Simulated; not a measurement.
**CH4F2N2: a short trajectory**

What does CH4F2N2 do in its first 40 fs at constant energy, with the temperature set to 1500 K?

Computed with an electronic-structure code, Gaussian basis. Level: PBE/def2-SVP with D3(BJ) dispersion.

## (1) Structure used throughout

The geometry comes from an earlier relaxation with PBE0-D4 in a triple-zeta def2 set; it is a stationary point, not always the lowest conformer.

SMILES `NC(N)(F)F`, 9 atoms, charge 0, spin multiplicity 1.

Atoms are counted from 1 here; the program's logs count them from 0.

Bond lengths: N1–C2 1.402 Å, N1–H6 1.010 Å, N1–H7 1.010 Å, C2–N3 1.402 Å, C2–F4 1.376 Å, C2–F5 1.376 Å, N3–H8 1.010 Å, N3–H9 1.010 Å. Angles: C2–N1–H6 110.6°, C2–N1–H7 111.1°, H6–N1–H7 110.9°, N1–C2–N3 111.1°, N1–C2–F4 114.1°, N1–C2–F5 107.1°, N3–C2–F4 107.1°, N3–C2–F5 114.1°, F4–C2–F5 103.3°, C2–N3–H8 110.6°, C2–N3–H9 111.1°, H8–N3–H9 110.9°.

## (2) Dynamics

in.yaml

```yaml
crystal:
  periodic: [false, false, false]
  atoms:
    - {symbol: N, position_ang: [-0.593079, 0.953141, -0.505218]}
    - {symbol: C, position_ang: [0.288370, -0.089951, -0.189468]}
    - {symbol: N, position_ang: [-0.106176, -0.744525, 0.985520]}
    - {symbol: F, position_ang: [0.397782, -1.048529, -1.170169]}
    - {symbol: F, position_ang: [1.552258, 0.450474, -0.133526]}
    - {symbol: H, position_ang: [-1.531722, 0.601157, -0.627810]}
    - {symbol: H, position_ang: [-0.285186, 1.454433, -1.326792]}
    - {symbol: H, position_ang: [-0.136094, -0.097582, 1.760477]}
    - {symbol: H, position_ang: [0.502347, -1.524918, 1.189887]}
basis:
  gaussian: {orbitals: def2-SVP}
hamiltonian: {xc: {name: PBE}, dispersion: d3bj}
md: {timestep: 2 fs, n_steps: 20, ensemble: nve, temperature: 1500, initial_velocities: maxwell_boltzmann, seed: 113}
```

The run is started by

```sh
dft run in.yaml --threads 2 --pin off --events-out ev --progress --plain --max-ram 4352MiB
```

Output:

```text
Functional definition: PBE
  name "PBE"
  cite "Perdew, Burke & Ernzerhof, Phys. Rev. Lett. 77, 3865 (1996) doi:10.1103/PhysRevLett.77.3865"
  parent pbe
  parameter kappa = 0.804
  parameter beta = 0.06672455060314922
  exchange = pbe_x(kappa = kappa, mu = beta*pi^2/3)
  correlation = pbe_c(beta = beta)
1030 factors; their error is unknown
mean field evaluation 1: about -9489.5049 eV, gradient 7.3e1 eV
mean field evaluation 2: about -9475.2034 eV, gradient 1.1e2 eV
mean field evaluation 4: about -9499.3271 eV, gradient 4.9e0 eV
mean field evaluation 8: about -9499.3551 eV, gradient 2.8e-1 eV
mean field evaluation 16: about -9499.2835 eV, gradient 1.2e-4 eV
mean field -9499.28349616 eV, -349.0922296381 hartree, gradient 3.8e-5 eV, S^2 0.000000; 0 other end points of the search recorded, 0 dependent functions left out
the calculation of the forces begins
reference -9499.28352202 eV, -349.0922305887 hartree; 21, 21 occupied and 69, 69 virtual orbitals, 1030 factors
md step     0: t =     0.00 fs  T =  1500.0 K  F+E_penalty+E_count = -9499.41982862 eV  E_kin = 1.357230 eV  conserved = -9498.06259863 eV  (27 SCF iters)
these checks for a lower state are left out or cut short: starts, cluster_reference, orbital_swaps, neighbouring_geometries, increment
1030 factors; their error is unknown
mean field -9498.98084922 eV, -349.0811075685 hartree, gradient 2.4e-5 eV, S^2 0.000000; 0 other end points of the search recorded, 0 dependent functions left out
the calculation of the forces begins
reference -9498.98087517 eV, -349.0811085219 hartree; 21, 21 occupied and 69, 69 virtual orbitals, 1030 factors
md step     1: t =     2.00 fs  T =  1285.0 K  F+E_penalty+E_count = -9499.11747391 eV  E_kin = 1.162710 eV  conserved = -9497.95476365 eV  (28 SCF iters, 5 dispersion substeps)
these checks for a lower state are left out or cut short: starts, cluster_reference, orbital_swaps, neighbouring_geometries, increment
1030 factors; their error is unknown
mean field evaluation 32: about -9498.7498 eV, gradient 6.5e-6 eV
mean field -9498.74980848 eV, -349.0726169779 hartree, gradient 6.5e-6 eV, S^2 0.000000; 0 other end points of the search recorded, 0 dependent functions left out
the calculation of the forces begins
reference -9498.74983531 eV, -349.0726179638 hartree; 21, 21 occupied and 69, 69 virtual orbitals, 1030 factors
md step     2: t =     4.00 fs  T =   990.4 K  F+E_penalty+E_count = -9498.88606172 eV  E_kin = 0.896122 eV  conserved = -9497.98993954 eV  (28 SCF iters, 5 dispersion substeps)
these checks for a lower state are left out or cut short: starts, cluster_reference, orbital_swaps, neighbouring_geometries, increment
1030 factors; their error is unknown
mean field -9498.32384305 eV, -349.0569630369 hartree, gradient 2.1e-5 eV, S^2 0.000000; 0 other end points of the search recorded, 0 dependent functions left out
the calculation of the forces begins
reference -9498.32386966 eV, -349.0569640150 hartree; 21, 21 occupied and 69, 69 virtual orbitals, 1030 factors
md step     3: t =     6.00 fs  T =   581.9 K  F+E_penalty+E_count = -9498.46034059 eV  E_kin = 0.526477 eV  conserved = -9497.93386376 eV  (28 SCF iters, 5 dispersion substeps)
these checks for a lower state are left out or cut short: starts, cluster_reference, orbital_swaps, neighbouring_geometries, increment
1030 factors; their error is unknown
mean field -9498.48476734 eV, -349.0628768955 hartree, gradient 1.9e-5 eV, S^2 0.000000; 0 other end points of the search recorded, 0 dependent functions left out
the calculation of the forces begins
reference -9498.48479316 eV, -349.0628778445 hartree; 21, 21 occupied and 69, 69 virtual orbitals, 1030 factors
md step     4: t =     8.00 fs  T =   680.8 K  F+E_penalty+E_count = -9498.62191132 eV  E_kin = 0.615978 eV  conserved = -9498.00593349 eV  (28 SCF iters, 5 dispersion substeps)
these checks for a lower state are left out or cut short: starts, cluster_reference, orbital_swaps, neighbouring_geometries, increment
1030 factors; their error is unknown
mean field -9498.28487850 eV, -349.0555311160 hartree, gradient 2.1e-5 eV, S^2 0.000000; 0 other end points of the search recorded, 0 dependent functions left out
the calculation of the forces begins
reference -9498.28490380 eV, -349.0555320460 hartree; 21, 21 occupied and 69, 69 virtual orbitals, 1030 factors
md step     5: t =    10.00 fs  T =   573.8 K  F+E_penalty+E_count = -9498.42234549 eV  E_kin = 0.519169 eV  conserved = -9497.90317658 eV  (28 SCF iters, 5 dispersion substeps)
these checks for a lower state are left out or cut short: starts, cluster_reference, orbital_swaps, neighbouring_geometries, increment
1030 factors; their error is unknown
mean field -9498.49087253 eV, -349.0631012572 hartree, gradient 2.1e-5 eV, S^2 0.000000; 0 other end points of the search recorded, 0 dependent functions left out
the calculation of the forces begins
reference -9498.49089871 eV, -349.0631022194 hartree; 21, 21 occupied and 69, 69 virtual orbitals, 1030 factors
md step     6: t =    12.00 fs  T =   683.6 K  F+E_penalty+E_count = -9498.62715885 eV  E_kin = 0.618575 eV  conserved = -9498.00858370 eV  (28 SCF iters, 5 dispersion substeps)
these checks for a lower state are left out or cut short: starts, cluster_reference, orbital_swaps, neighbouring_geometries, increment
1030 factors; their error is unknown
mean field evaluation 64: about -9498.3525 eV, gradient 2.2e-4 eV
mean field -9498.35251947 eV, -349.0580168759 hartree, gradient 2.4e-5 eV, S^2 0.000000; 0 other end points of the search recorded, 0 dependent functions left out
the calculation of the forces begins
reference -9498.35254646 eV, -349.0580178677 hartree; 21, 21 occupied and 69, 69 virtual orbitals, 1030 factors
md step     7: t =    14.00 fs  T =   598.2 K  F+E_penalty+E_count = -9498.48747601 eV  E_kin = 0.541292 eV  conserved = -9497.94618437 eV  (28 SCF iters, 5 dispersion substeps)
these checks for a lower state are left out or cut short: starts, cluster_reference, orbital_swaps, neighbouring_geometries, increment
1030 factors; their error is unknown
mean field -9498.49429735 eV, -349.0632271168 hartree, gradient 2.4e-5 eV, S^2 0.000000; 0 other end points of the search recorded, 0 dependent functions left out
the calculation of the forces begins
reference -9498.49432405 eV, -349.0632280983 hartree; 21, 21 occupied and 69, 69 virtual orbitals, 1030 factors
md step     8: t =    16.00 fs  T =   715.5 K  F+E_penalty+E_count = -9498.62838276 eV  E_kin = 0.647431 eV  conserved = -9497.98095149 eV  (28 SCF iters, 5 dispersion substeps)
these checks for a lower state are left out or cut short: starts, cluster_reference, orbital_swaps, neighbouring_geometries, increment
1030 factors; their error is unknown
mean field -9498.46745312 eV, -349.0622406096 hartree, gradient 5.9e-6 eV, S^2 0.000000; 0 other end points of the search recorded, 0 dependent functions left out
the calculation of the forces begins
reference -9498.46747878 eV, -349.0622415526 hartree; 21, 21 occupied and 69, 69 virtual orbitals, 1030 factors
md step     9: t =    18.00 fs  T =   731.8 K  F+E_penalty+E_count = -9498.60071043 eV  E_kin = 0.662188 eV  conserved = -9497.93852242 eV  (28 SCF iters, 5 dispersion substeps)
these checks for a lower state are left out or cut short: starts, cluster_reference, orbital_swaps, neighbouring_geometries, increment
1030 factors; their error is unknown
mean field -9498.58583127 eV, -349.0665909264 hartree, gradient 5.7e-6 eV, S^2 0.000000; 0 other end points of the search recorded, 0 dependent functions left out
the calculation of the forces begins
reference -9498.58585763 eV, -349.0665918952 hartree; 21, 21 occupied and 69, 69 virtual orbitals, 1030 factors
md step    10: t =    20.00 fs  T =   815.7 K  F+E_penalty+E_count = -9498.71713871 eV  E_kin = 0.738036 eV  conserved = -9497.97910267 eV  (28 SCF iters, 5 dispersion substeps)
these checks for a lower state are left out or cut short: starts, cluster_reference, orbital_swaps, neighbouring_geometries, increment
1030 factors; their error is unknown
mean field -9498.46979548 eV, -349.0623266900 hartree, gradient 6.5e-6 eV, S^2 0.000000; 0 other end points of the search recorded, 0 dependent functions left out
the calculation of the forces begins
reference -9498.46982283 eV, -349.0623276951 hartree; 21, 21 occupied and 69, 69 virtual orbitals, 1030 factors
md step    11: t =    22.00 fs  T =   698.1 K  F+E_penalty+E_count = -9498.59912050 eV  E_kin = 0.631633 eV  conserved = -9497.96748773 eV  (29 SCF iters, 5 dispersion substeps)
these checks for a lower state are left out or cut short: starts, cluster_reference, orbital_swaps, neighbouring_geometries, increment
1030 factors; their error is unknown
mean field evaluation 96: about -9498.3345 eV, gradient 5.5e0 eV
mean field -9498.34845873 eV, -349.0578676466 hartree, gradient 5.8e-6 eV, S^2 0.000000; 0 other end points of the search recorded, 0 dependent functions left out
the calculation of the forces begins
reference -9498.34848608 eV, -349.0578686514 hartree; 21, 21 occupied and 69, 69 virtual orbitals, 1030 factors
md step    12: t =    24.00 fs  T =   574.3 K  F+E_penalty+E_count = -9498.47715636 eV  E_kin = 0.519676 eV  conserved = -9497.95748049 eV  (28 SCF iters, 5 dispersion substeps)
these checks for a lower state are left out or cut short: starts, cluster_reference, orbital_swaps, neighbouring_geometries, increment
1030 factors; their error is unknown
mean field -9498.35880846 eV, -349.0582479922 hartree, gradient 7.9e-6 eV, S^2 0.000000; 0 other end points of the search recorded, 0 dependent functions left out
the calculation of the forces begins
reference -9498.35883491 eV, -349.0582489641 hartree; 21, 21 occupied and 69, 69 virtual orbitals, 1030 factors
md step    13: t =    26.00 fs  T =   578.5 K  F+E_penalty+E_count = -9498.48820760 eV  E_kin = 0.523460 eV  conserved = -9497.96474748 eV  (28 SCF iters, 5 dispersion substeps)
these checks for a lower state are left out or cut short: starts, cluster_reference, orbital_swaps, neighbouring_geometries, increment
1030 factors; their error is unknown
mean field -9498.42625802 eV, -349.0607267177 hartree, gradient 7.9e-6 eV, S^2 0.000000; 0 other end points of the search recorded, 0 dependent functions left out
the calculation of the forces begins
reference -9498.42628403 eV, -349.0607276736 hartree; 21, 21 occupied and 69, 69 virtual orbitals, 1030 factors
md step    14: t =    28.00 fs  T =   631.3 K  F+E_penalty+E_count = -9498.55655251 eV  E_kin = 0.571221 eV  conserved = -9497.98533196 eV  (29 SCF iters, 5 dispersion substeps)
these checks for a lower state are left out or cut short: starts, cluster_reference, orbital_swaps, neighbouring_geometries, increment
1030 factors; their error is unknown
mean field -9498.64665306 eV, -349.0688260858 hartree, gradient 8.1e-6 eV, S^2 0.000000; 0 other end points of the search recorded, 0 dependent functions left out
the calculation of the forces begins
reference -9498.64667961 eV, -349.0688270618 hartree; 21, 21 occupied and 69, 69 virtual orbitals, 1030 factors
md step    15: t =    30.00 fs  T =   819.4 K  F+E_penalty+E_count = -9498.77752584 eV  E_kin = 0.741381 eV  conserved = -9498.03614441 eV  (29 SCF iters, 5 dispersion substeps)
these checks for a lower state are left out or cut short: starts, cluster_reference, orbital_swaps, neighbouring_geometries, increment
1030 factors; their error is unknown
mean field evaluation 128: about -9498.6472 eV, gradient 2.8e-3 eV
mean field -9498.64717333 eV, -349.0688452055 hartree, gradient 6.8e-6 eV, S^2 0.000000; 0 other end points of the search recorded, 0 dependent functions left out
the calculation of the forces begins
reference -9498.64720015 eV, -349.0688461912 hartree; 21, 21 occupied and 69, 69 virtual orbitals, 1030 factors
md step    16: t =    32.00 fs  T =   864.9 K  F+E_penalty+E_count = -9498.77933610 eV  E_kin = 0.782588 eV  conserved = -9497.99674824 eV  (29 SCF iters, 5 dispersion substeps)
these checks for a lower state are left out or cut short: starts, cluster_reference, orbital_swaps, neighbouring_geometries, increment
1030 factors; their error is unknown
mean field -9498.74817340 eV, -349.0725568897 hartree, gradient 6.8e-6 eV, S^2 0.000000; 0 other end points of the search recorded, 0 dependent functions left out
the calculation of the forces begins
reference -9498.74819975 eV, -349.0725578581 hartree; 21, 21 occupied and 69, 69 virtual orbitals, 1030 factors
md step    17: t =    34.00 fs  T =   931.6 K  F+E_penalty+E_count = -9498.88253640 eV  E_kin = 0.842961 eV  conserved = -9498.03957587 eV  (28 SCF iters, 5 dispersion substeps)
these checks for a lower state are left out or cut short: starts, cluster_reference, orbital_swaps, neighbouring_geometries, increment
1030 factors; their error is unknown
mean field -9498.50028290 eV, -349.0634470818 hartree, gradient 7.3e-6 eV, S^2 0.000000; 0 other end points of the search recorded, 0 dependent functions left out
the calculation of the forces begins
reference -9498.50030834 eV, -349.0634480167 hartree; 21, 21 occupied and 69, 69 virtual orbitals, 1030 factors
md step    18: t =    36.00 fs  T =   723.2 K  F+E_penalty+E_count = -9498.63689263 eV  E_kin = 0.654380 eV  conserved = -9497.98251295 eV  (28 SCF iters, 5 dispersion substeps)
these checks for a lower state are left out or cut short: starts, cluster_reference, orbital_swaps, neighbouring_geometries, increment
1030 factors; their error is unknown
mean field -9498.50247443 eV, -349.0635276192 hartree, gradient 2.1e-5 eV, S^2 0.000000; 0 other end points of the search recorded, 0 dependent functions left out
the calculation of the forces begins
reference -9498.50250003 eV, -349.0635285600 hartree; 21, 21 occupied and 69, 69 virtual orbitals, 1030 factors
1030 factors; their error is unknown
mean field evaluation 160: about -9471.9990 eV, gradient 1.1e2 eV
mean field -9498.50247443 eV, -349.0635276192 hartree, gradient 2.2e-5 eV, S^2 0.000000; 1 other end points of the search recorded, 0 dependent functions left out
the calculation of the forces begins
reference -9498.50250003 eV, -349.0635285600 hartree; 21, 21 occupied and 69, 69 virtual orbitals, 1030 factors
md step    19: t =    38.00 fs  T =   687.9 K  F+E_penalty+E_count = -9498.64009719 eV  E_kin = 0.622415 eV  conserved = -9498.01768212 eV  (46 SCF iters, 5 dispersion substeps)
these checks for a lower state are left out or cut short: starts, cluster_reference, orbital_swaps, neighbouring_geometries, increment
1030 factors; their error is unknown
mean field -9498.35296308 eV, -349.0580331783 hartree, gradient 2.3e-5 eV, S^2 0.000000; 0 other end points of the search recorded, 0 dependent functions left out
the calculation of the forces begins
reference -9498.35298943 eV, -349.0580341467 hartree; 21, 21 occupied and 69, 69 virtual orbitals, 1030 factors
1030 factors; their error is unknown
mean field evaluation 192: about -9488.6945 eV, gradient 7.2e1 eV
mean field -9498.35296308 eV, -349.0580331783 hartree, gradient 2.1e-5 eV, S^2 0.000000; 1 other end points of the search recorded, 0 dependent functions left out
the calculation of the forces begins
reference -9498.35298943 eV, -349.0580341467 hartree; 21, 21 occupied and 69, 69 virtual orbitals, 1030 factors
md step    20: t =    40.00 fs  T =   575.1 K  F+E_penalty+E_count = -9498.49072257 eV  E_kin = 0.520320 eV  conserved = -9497.97040216 eV  (48 SCF iters, 5 dispersion substeps)
Total energy: -9498.49074892 eV, -349.0630967145 hartree
Atom 0 at    -0.643829     0.954130    -0.564038 Å, force    -1.834675    -1.703403    -0.349737 eV/Å
Atom 1 at     0.324127    -0.037792    -0.189268 Å, force    -0.425914     0.199835    -0.942418 eV/Å
Atom 2 at    -0.052059    -0.683373     0.936357 Å, force     0.306892     0.082957     3.799841 eV/Å
Atom 3 at     0.372111    -1.071881    -1.155050 Å, force     0.505634     0.278558    -1.147223 eV/Å
Atom 4 at     1.577296     0.451368    -0.031838 Å, force     0.352163     0.751855    -0.675487 eV/Å
Atom 5 at    -1.585951     0.349191    -0.504195 Å, force     2.190264     1.833175     0.052430 eV/Å
Atom 6 at    -0.548847     1.081078    -1.575175 Å, force     0.117609     0.457948    -0.451155 eV/Å
Atom 7 at     0.630141    -0.475084     1.748601 Å, force    -1.574142    -1.275256    -1.465101 eV/Å
Atom 8 at    -0.406908    -1.583825     0.623139 Å, force     0.362169    -0.625670     1.178850 eV/Å
Dipole moment:    -0.234447    -0.216738     0.056470 e Å
```

Run time: 11 s. Hardware: 2 threads of AMD EPYC 9B45, shared host; peak memory 0.39 GiB.

## (3) Frames and traces

Step by step, with energies from the first frame:

```csv
time (fs),T (K),potential (meV),conserved (meV),N1–H6 (Å)
0.0,1500,0.0,0.00,1.010
2.0,1285,302.4,107.84,0.955
4.0,990,533.8,72.66,1.060
6.0,582,959.5,128.74,1.107
8.0,681,797.9,56.67,1.031
10.0,574,997.5,159.42,0.930
12.0,684,792.7,54.02,1.042
14.0,598,932.4,116.42,1.109
16.0,716,791.4,81.65,1.045
18.0,732,819.1,124.08,0.932
20.0,816,702.7,83.50,1.030
22.0,698,820.7,95.11,1.111
24.0,574,942.7,105.12,1.072
26.0,579,931.6,97.85,0.961
28.0,631,863.3,77.27,0.994
30.0,819,642.3,26.46,1.095
32.0,865,640.5,65.85,1.104
34.0,932,537.3,23.02,1.015
36.0,723,782.9,80.09,0.956
38.0,688,779.7,44.92,1.061
40.0,575,929.1,92.20,1.121
```

Positions (Å) and forces (eV/Å) at 40.0 fs:

```xyz
9

N    -0.644    0.954   -0.564   -1.835   -1.703   -0.350
C     0.324   -0.038   -0.189   -0.426    0.200   -0.942
N    -0.052   -0.683    0.936    0.307    0.083    3.800
F     0.372   -1.072   -1.155    0.506    0.279   -1.147
F     1.577    0.451   -0.032    0.352    0.752   -0.675
H    -1.586    0.349   -0.504    2.190    1.833    0.052
H    -0.549    1.081   -1.575    0.118    0.458   -0.451
H     0.630   -0.475    1.749   -1.574   -1.275   -1.465
H    -0.407   -1.584    0.623    0.362   -0.626    1.179
```

## (4) Outcome

| quantity | value |
| --- | --- |
| length | 20 steps of 2.0 fs |
| temperature, first and last frame | 1500, 575 K |
| temperature, second half | mean 718 K, from 574 to 932 K |
| swing of the potential | 997 meV |
| largest change of the conserved energy | 159.42 meV |
| range of N1–H6 | 0.930 to 1.121 Å |

**Reading.** From 1500 K at the start the temperature swings between 574 and 1500 K: with 9 atoms it has no steady value yet; starting near a minimum, about half of the kinetic energy flows into the potential. The conserved energy moves by 159.42 meV, 16.0 % of the potential's swing: the step is long for the fastest motion. N1–H6 swings most, by 0.19 Å; no bond breaks. A run of 40 fs gives no averages.
